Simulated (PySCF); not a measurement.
# isobutyronitrile (C₄H₇N): NMR shifts and spin-spin couplings

What NMR shifts and spin-spin couplings should isobutyronitrile (C₄H₇N) (`CC(C)C#N`) show?

The runs use PySCF 2.14.0, with density-fitted response routines of our own; the level of theory stands in each step. All values are computed, except where a source is named. Atoms count from 0, in the outputs and in this text.

**Experimental background.**

Pretsch, Buehlmann, Badertscher, Structure Determination of Organic Compounds, 4th ed. (2009) reports, for a solution: ¹³C shift of C1 against TMS 19.8 ppm; ¹³C shift of C0, C2 against TMS 19.9 ppm; ¹H shift of H8 against TMS 2.67 ppm; ¹H shift of H5, H6, H7, H9, H10, H11 against TMS 1.35 ppm.

The results are compared with them further down.

## (1) The molecule as given

12 atoms, charge 0, multiplicity 1; geometry from: GFN2-xTB.

Bonds of the start (Å): C0–C1 1.53, C1–C2 1.53, C1–C3 1.45, C3–N4 1.14, C0–H5 1.09, C0–H6 1.09, C0–H7 1.09, C1–H8 1.10, C2–H9 1.09, C2–H10 1.09, C2–H11 1.09.

## (2) Nuclear shieldings: PBE0/pcSseg-1

Job settings and geometry (Å):

```
{"job": {"kind": "nmr", "xc": "PBE0", "basis": "pcSseg-1"}, "charge": 0, "multiplicity": 1}
C      1.207800    -0.418331     0.443479
C      0.101704     0.201497    -0.415558
C     -1.243137    -0.497599    -0.195718
C     -0.028116     1.605706    -0.096260
N     -0.135062     2.712704     0.167676
H      1.328924    -1.468567     0.187458
H      0.953409    -0.344161     1.498810
H      2.154286     0.092620     0.280019
H      0.380903     0.130651    -1.474523
H     -1.538850    -0.428279     0.849008
H     -2.019131    -0.038957    -0.804579
H     -1.161530    -1.547971    -0.465838
```

Method: GIAO PBE0/pcSseg-1 NMR shielding, non-relativistic, gas phase.

What it wrote:

```text
coarse grid: 9752 points
cycle   1  E = -211.0143219671  dE =  4.587e-01  |g| = 4.517e-01  |ddm| = 2.934e+00
cycle   2  E = -210.9044396988  dE =  1.099e-01  |g| = 8.559e-01  |ddm| = 1.043e+00
cycle   3  E = -211.0610881976  dE = -1.566e-01  |g| = 1.403e-01  |ddm| = 6.795e-01
cycle   4  E = -211.0655808302  dE = -4.493e-03  |g| = 3.216e-02  |ddm| = 1.122e-01
cycle   5  E = -211.0658108786  dE = -2.300e-04  |g| = 7.084e-03  |ddm| = 3.325e-02
cycle   6  E = -211.0658231393  dE = -1.226e-05  |g| = 9.111e-04  |ddm| = 7.164e-03
cycle   7  E = -211.0658233180  dE = -1.787e-07  |g| = 2.353e-04  |ddm| = 1.100e-03
final grid: 93432 points
cycle   8  E = -211.0958828332  dE = -2.611e-05  |g| = 6.504e-03  |ddm| = 2.237e-02
cycle   9  E = -211.0958811906  dE =  1.643e-06  |g| = 7.036e-03  |ddm| = 1.063e-02
cycle  10  E = -211.0958935847  dE = -1.239e-05  |g| = 7.211e-04  |ddm| = 5.415e-03
cycle  11  E = -211.0958936703  dE = -8.560e-08  |g| = 3.922e-04  |ddm| = 7.993e-04
cycle  12  E = -211.0958937011  dE = -3.087e-08  |g| = 8.031e-05  |ddm| = 2.731e-04
cycle  13  E = -211.0958937026  dE = -1.471e-09  |g| = 1.108e-05  |ddm| = 6.653e-05
cycle  14  E = -211.0958937026  dE = -2.785e-11  |g| = 2.378e-06  |ddm| = 1.288e-05
converged SCF energy = -211.0958937026

GIAO shielding tensors (ppm)
atom      isotropic    diamagn.    paramagn.     s11        s22        s33       span
  0 C      164.061     246.900     -82.839    149.754    155.863    186.565     36.811
  1 C      166.462     246.601     -80.140    159.070    166.975    173.339     14.269
  2 C      164.045     246.907     -82.861    149.667    155.894    186.576     36.909
  3 C       58.947     261.381    -202.434    -63.419    -56.024    296.284    359.703
  4 N      -28.304     340.585    -368.889   -191.992   -183.172    290.254    482.246
  5 H       30.616      29.865       0.751     26.424     28.251     37.172     10.748
  6 H       30.458      29.974       0.483     27.165     28.706     35.502      8.337
  7 H       30.114      29.137       0.977     25.839     27.819     36.683     10.843
  8 H       29.294      29.744      -0.450     26.181     26.707     34.995      8.814
  9 H       30.460      29.983       0.477     27.169     28.712     35.498      8.329
 10 H       30.118      29.148       0.970     25.842     27.832     36.679     10.836
 11 H       30.617      29.866       0.751     26.428     28.241     37.181     10.752
```

Run time: 9 s. Hardware: 1 thread, shared host.

Shifts follow as δ = σ(reference) − σ, with reference shieldings (ppm) from runs at the same level and on the same kind of geometry: ¹H TMS 31.72, ¹³C TMS 186.9, ¹⁵N NH3 267.7. The references are single molecules in the gas phase, so shifts against H2O, NH3, PH3, H3PO4 or CFCl3 are not on the usual liquid scales and can be off by tens of ppm. Atoms listed in one row are averaged.

```csv
atoms,environment,σ (ppm),δ (ppm),δ scaled to CDCl3,measured
C3,nitrile carbon,58.9,128.0,123.0,–
"C0, C2",methyl carbon,164.1,22.9,20.4,19.9
C1,sp3 CH α to a nitrile,166.5,20.5,18.1,19.8
H8,hydrogen on an sp3 CH α to a nitrile,29.29,2.42,2.39,2.67
"H5, H6, H7, H9, H10, H11",hydrogen on a methyl carbon,30.40,1.32,1.35,1.35
N4,nitrile nitrogen,-28.3,296.0,–,–
```

The scaled column applies a straight-line fit of computed shieldings to shifts measured in CDCl3 (root-mean-square error 0.16 ppm for H, 1.9 ppm for C).

Measured values: solution, not stated per compound (mostly CDCl3 or CCl4); Pretsch, Buehlmann, Badertscher, Structure Determination of Organic Compounds, 4th ed. (2009), against TMS.

The run also stored atomic charges by several schemes (e):

```
 atoms  Mulliken    IAO  Hirshfeld  ESP fit
C0, C2     -0.21  -0.41      -0.11    -0.49
    C1     -0.38  -0.13       0.01     0.41
    C3      0.12   0.14       0.09     0.22
    N4     -0.25  -0.26      -0.24    -0.45
```

Mayer bond orders: C0–C1 1.02, C1–C2 1.02, C1–C3 0.97, C3–N4 3.07.

## (3) Spin-spin couplings: B3LYP/pcJ-1

Settings changed since step 2:

```diff
@@ -1,2 +1,2 @@
-{"job": {"kind": "nmr", "xc": "PBE0", "basis": "pcSseg-1"}, "charge": 0, "multiplicity": 1}
+{"job": {"kind": "j", "xc": "B3LYP", "basis": "pcJ-1"}, "charge": 0, "multiplicity": 1}
 C      1.207800    -0.418331     0.443479
```

With the program's defaults for keys left out, this is: B3LYP/pcJ-1 indirect spin-spin coupling, non-relativistic, gas phase.

What it wrote:

```text
coarse grid: 9752 points
cycle   1  E = -211.2923161752  dE =  4.013e-01  |g| = 5.081e-01  |ddm| = 2.696e+00
cycle   2  E = -211.1499813601  dE =  1.423e-01  |g| = 9.655e-01  |ddm| = 1.137e+00
cycle   3  E = -211.3462908932  dE = -1.963e-01  |g| = 1.940e-01  |ddm| = 7.640e-01
cycle   4  E = -211.3545114661  dE = -8.221e-03  |g| = 4.667e-02  |ddm| = 1.478e-01
cycle   5  E = -211.3549910421  dE = -4.796e-04  |g| = 1.010e-02  |ddm| = 4.298e-02
cycle   6  E = -211.3550150650  dE = -2.402e-05  |g| = 1.346e-03  |ddm| = 1.008e-02
cycle   7  E = -211.3550154506  dE = -3.856e-07  |g| = 3.271e-04  |ddm| = 1.509e-03
final grid: 93432 points
cycle   8  E = -211.3972439230  dE = -8.470e-05  |g| = 5.299e-03  |ddm| = 1.647e-02
cycle   9  E = -211.3972409959  dE =  2.927e-06  |g| = 6.185e-03  |ddm| = 8.066e-03
cycle  10  E = -211.3972502390  dE = -9.243e-06  |g| = 1.242e-03  |ddm| = 4.638e-03
cycle  11  E = -211.3972503465  dE = -1.076e-07  |g| = 1.045e-03  |ddm| = 1.447e-03
cycle  12  E = -211.3972505656  dE = -2.191e-07  |g| = 1.125e-04  |ddm| = 6.221e-04
cycle  13  E = -211.3972505686  dE = -2.998e-09  |g| = 1.314e-05  |ddm| = 1.067e-04
cycle  14  E = -211.3972505687  dE = -3.388e-11  |g| = 3.464e-06  |ddm| = 1.266e-05
converged SCF energy = -211.3972505687

Indirect spin-spin couplings (Hz)
  i      j    bonds     total        FC       PSO       DSO        SD
  0 C    1 C    1     33.866    33.792    -0.131     0.205         -
  0 C    2 C    2     -0.356    -0.170    -0.180    -0.007         -
  0 C    3 C    2     -2.013    -1.969    -0.082     0.038         -
  0 C    4 N    3     -0.601    -0.641     0.017     0.033    -0.010
  0 C    5 H    1    134.261   132.540     1.092     0.628         -
  0 C    6 H    1    136.935   135.282     1.001     0.651         -
  0 C    7 H    1    135.821   134.161     1.038     0.623         -
  0 C    8 H    2     -4.425    -4.449     0.200    -0.175         -
  0 C    9 H    3      3.146     3.149     0.010    -0.013         -
  0 C   10 H    3     10.874    10.916     0.425    -0.468         -
  0 C   11 H    3      2.515     2.517     0.020    -0.022         -
  1 C    2 C    1     33.851    33.777    -0.131     0.205         -
  1 C    3 C    1     66.126    67.695    -1.843     0.274         -
  1 C    4 N    2      2.896     2.585     0.363     0.066    -0.118
  1 C    5 H    2     -2.880    -2.926     0.144    -0.098         -
  1 C    6 H    2     -4.216    -4.273     0.166    -0.109         -
  1 C    7 H    2     -3.330    -3.360     0.157    -0.126         -
  1 C    8 H    1    140.221   138.610     0.594     1.018         -
  1 C    9 H    2     -4.215    -4.272     0.166    -0.109         -
  1 C   10 H    2     -3.338    -3.369     0.157    -0.126         -
  1 C   11 H    2     -2.884    -2.930     0.144    -0.098         -
  2 C    3 C    2     -2.016    -1.973    -0.081     0.038         -
  2 C    4 N    3     -0.601    -0.641     0.018     0.033    -0.011
  2 C    5 H    3      2.558     2.559     0.019    -0.020         -
  2 C    6 H    3      3.101     3.104     0.011    -0.015         -
  2 C    7 H    3     10.873    10.915     0.425    -0.468         -
  2 C    8 H    2     -4.397    -4.422     0.201    -0.176         -
  2 C    9 H    1    136.928   135.275     1.001     0.652         -
  2 C   10 H    1    135.806   134.146     1.037     0.623         -
  2 C   11 H    1    134.285   132.565     1.092     0.628         -
  3 C    4 N    1    -20.973   -14.843     0.162    -0.005    -6.288
  3 C    5 H    3     12.592    12.536     0.450    -0.394         -
  3 C    6 H    3      3.095     3.050    -0.080     0.125         -
  3 C    7 H    3      2.698     2.648    -0.090     0.139         -
  3 C    8 H    2     -9.214    -9.171    -0.066     0.024         -
  3 C    9 H    3      3.056     3.011    -0.079     0.124         -
  3 C   10 H    3      2.735     2.684    -0.092     0.142         -
  3 C   11 H    3     12.564    12.508     0.450    -0.394         -
  4 N    5 H    4     -0.373    -0.348    -0.236     0.185     0.027
  4 N    8 H    3     -1.407    -1.221    -0.425     0.208     0.031
  4 N   11 H    4     -0.371    -0.348    -0.235     0.185     0.027
  5 H    6 H    2    -13.428   -13.515     2.734    -2.646         -
  5 H    7 H    2    -13.721   -13.801     2.804    -2.723         -
  5 H    8 H    3      4.361     4.448     0.353    -0.440         -
  5 H    9 H    4     -0.382    -0.268     0.510    -0.624         -
  5 H   11 H    4     -0.180    -0.196    -1.136     1.151         -
  6 H    7 H    2    -13.940   -14.027     2.710    -2.623         -
  6 H    8 H    3     14.606    14.686     2.787    -2.867         -
  6 H    9 H    4     -0.241    -0.275    -1.206     1.239         -
  6 H   10 H    4     -0.315    -0.231     1.527    -1.611         -
  6 H   11 H    4     -0.381    -0.267     0.522    -0.637         -
  7 H    8 H    3      3.570     3.662     0.328    -0.419         -
  7 H    9 H    4     -0.308    -0.224     1.530    -1.614         -
  7 H   10 H    4      3.223     3.273     1.791    -1.841         -
  8 H    9 H    3     14.629    14.709     2.788    -2.868         -
  8 H   10 H    3      3.524     3.615     0.338    -0.430         -
  8 H   11 H    3      4.408     4.495     0.348    -0.434         -
  9 H   10 H    2    -13.967   -14.055     2.709    -2.621         -
  9 H   11 H    2    -13.409   -13.497     2.736    -2.649         -
 10 H   11 H    2    -13.695   -13.775     2.807    -2.726         -
```

Wall time 22 s (1 thread, shared host).

Couplings of 1 Hz or more, nine at most for each number of bonds, with means over like pairs (isotopes 13C, 1H, 15N):

| pair | bonds | J (Hz) | Fermi contact (Hz) | measured size |
| --- | --- | --- | --- | --- |
| C1–H8 | 1 | 140.2 | 138.6 | 135.5 |
| C0–H5 | 1 | 135.7 | 134.0 | – |
| C1–C3 | 1 | 66.1 | 67.7 | – |
| C0–C1 | 1 | 33.9 | 33.8 | – |
| C3–N4 | 1 | -21.0 | -14.8 | – |
| H5–H6 | 2 | -13.7 | -13.8 | – |
| C3–H8 | 2 | -9.2 | -9.2 | – |
| C0–H8 | 2 | -4.4 | -4.4 | – |
| C1–H5 | 2 | -3.5 | -3.5 | – |
| C1–N4 | 2 | 2.9 | 2.6 | – |
| C0–C3 | 2 | -2.0 | -2.0 | – |
| H5–H8 | 3 | 7.5 | 7.6 | – |
| C3–H5 | 3 | 6.1 | 6.1 | – |
| C0–H9 | 3 | 5.5 | 5.5 | – |
| N4–H8 | 3 | -1.4 | -1.2 | – |

Measured values: liquid or solution (compiled); T. W. Keal, PhD thesis, Durham 2005 (values of Maximoff, Peralta, Barone, Scuseria 2005).

The spin-dipole term was solved for some atoms only; pairs without it lack that part.

Quadrupole couplings from the field gradients of the same density:

```csv
atom,isotope,eQq/h (MHz),η
N4,14N,-4.653,0.01
```

Joined with the shifts from before (PBE0/pcSseg-1, unscaled), the couplings predict the line list below for 500 MHz.

¹H NMR δ 2.42 (sept, J = 7.5 Hz, 1H), 1.32 (d, J = 7.5 Hz, 6H).

## (4) Results

| quantity | value |
| --- | --- |
| ¹³C shifts against TMS (PBE0/pcSseg-1, means over atoms taken as alike) | 128.0, 22.9, 20.5 ppm |
| ¹H shifts against TMS (PBE0/pcSseg-1, means over atoms taken as alike) | 2.42, 1.32 ppm |
| ¹⁵N shifts against NH3 (PBE0/pcSseg-1) | 296.0 ppm |
| measured, and computed on the same scale | C1 δ 19.8, 20.5; C0 δ 19.9, 22.9; H8 δ 2.67, 2.42; H5 δ 1.35, 1.32 ppm |
| largest coupling of the table (B3LYP/pcJ-1) | ¹J(C,H) C1–H8, 140.2 Hz |

What this shows: At PBE0/pcSseg-1: The largest span, 482 ppm, is at N4, where the paramagnetic term is -369 ppm. Against the measured ¹³C shifts the unscaled results are off by 1.8 ppm on average (signed mean +1.8, 2 signals). Against the measured ¹H shifts the unscaled results are off by 0.14 ppm on average (signed mean -0.14, 2 signals). Vibration, temperature and solvent are missing from the calculation, and it holds one conformer, so part of the miss against the measured shifts is not the functional's. In the run at B3LYP/pcJ-1, the largest coupling of the table is C1–H8, 140.2 Hz, of which the Fermi-contact term gives 138.6 Hz. The one measured coupling, C1–H8, differs from the computed size by 4.7 Hz; vibrational averaging and surroundings are not included.
